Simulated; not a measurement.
In r²SCAN (plane waves, PAW), Mg2Si in the fluorite or antifluorite type structure (Fm-3m) relaxes to a = 6.340 Å. Mg has 4 nearest neighbours from 2.75 Å (tetrahedral); Si has 8 nearest neighbours from 2.75 Å (cubic). Against the elements it lies at -0.20 eV/atom, with no fitted shifts.

It is gapped at this level: 0.45 eV (indirect). The valence maximum lies at Γ and the conduction minimum at X (3 equivalent valleys).

Measured, for comparison: gap (eV) 0.77 [indirect, Γ–X; temperature not stated; as given in Byungki Ryu, Sungjin Park, Eun-Ae Choi et al., Journal of the Korean Physical Society (2019), arXiv:1905.06140] against 0.45; ΔH_f (eV/atom) -0.27 [room temperature; 298 K; as given in Amanda Wang, Ryan Kingsbury, Matthew McDermott et al., Scientific Reports (2021), doi:10.1038/s41598-021-94550-5] against -0.20. The calculation is for a static lattice.

The r²SCAN relaxation kept the symmetry of its start. The references are the lowest solids computed at this level, not always the standard phases.

Potentials: the earlier of the program's two PAW sets. The files were generated under PBE; for other functionals the program regenerates the frozen cores, and for LDA and PBEsol the local potential too.
